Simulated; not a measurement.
GaNi (CsCl type, Pm-3m), r²SCAN in a plane-wave PAW code, all energies at zero smearing, with the estimated change up to a 700 eV cutoff added, with one set of potentials and settings (totals compare only within such a set). Cell of 2 atoms (1 Ni, 1 Ga): -9636.283 eV.

```tsv
element	reference phase	E (eV/atom)
Ni	Fm-3m, 1 atoms in the cell, spin-polarised	-5845.2912
Ga	Cmce, 4 atoms in the cell	-3790.2689
```

Formation energy per atom, worked out: (-9636.283 − 1×(-5845.2912) − 1×(-3790.2689))/2 = -0.362 eV/atom (-35 kJ per mol of atoms), at 0 K, without zero-point energy or fitted corrections.

Measured, for comparison: ΔH_f (eV/atom) -0.47 [room temperature; 298 K; as given in Amanda Wang, Ryan Kingsbury, Matthew McDermott et al., Scientific Reports (2021), doi:10.1038/s41598-021-94550-5] against -0.36. The calculation is for a static lattice.

The workflow started from an entry of the Crystallography Open Database (COD). Its standing as an ambient phase is unchecked. The r²SCAN relaxation kept the symmetry of its start; whether a distortion lowers the energy is not shown. The workflow began spin-polarised and lost its moments. The references are the lowest solids computed at this level, not always the standard phases.

Potentials: the later of the program's two PAW sets.
